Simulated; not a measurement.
With DFT-LDA with PAW potentials, PtS$_{2}$ in the CdI2 type structure (P-3m1) relaxes to a = 3.562 Å, c = 4.528 Å. Pt has 6 nearest neighbours from 2.37 Å (octahedral); S has 3 nearest neighbours from 2.37 Å (trigonal pyramidal). Its formation energy from the elements is -0.48 eV/atom, with no fitted shifts.

Electronic character: no gap, with almost no states at the Fermi level (zero-gap or semimetallic).

The relaxed-ion elastic constants in GPa are C11 = 252, C12 = 75.0, C13 = 37.1, C14 = -29.9, C33 = 53.2, C44 = 56.9. The elastic constants imply a Debye temperature near 330 K. The phonon dispersion is stable (no imaginary branch). The highest mode at Γ lies at 337 cm⁻¹.

Measured, for comparison: gap (eV) 0.70 [bulk, cited; temperature not stated; as given in Two-dimensional noble-metal chalcogenides and phosphochalcogenides, Angew. Chem. Int. Ed. (2020), anie201914886, PMC7463173] against 0.00 (no spin–orbit coupling); a (Å) 3.542 [temperature not stated; as given in Torbjörn Björkman, The Journal of Chemical Physics (2014), arXiv:1406.2436] against 3.562; c (Å) 5.036 [temperature not stated; as given in Torbjörn Björkman, The Journal of Chemical Physics (2014), arXiv:1406.2436] against 4.528. The calculation is for a static lattice.

Symmetry was held in the LDA relaxation. No spin polarisation was allowed. A crystal of weakly bound layers computed without a dispersion correction: the cell and the soft elastic constants depend strongly on that. As this level gives no gap, shear constants depend on the k-mesh and smearing (Fermi–Dirac, 0.1 eV here). As this level gives no gap, phonon frequencies hold no LO–TO term and depend on the k-mesh and smearing (Fermi–Dirac, 0.1 eV here). The references are the lowest solids computed at this level, not always the standard phases. Spin–orbit coupling is left out wherever it is not named.

Potentials: the later of the program's two PAW sets.
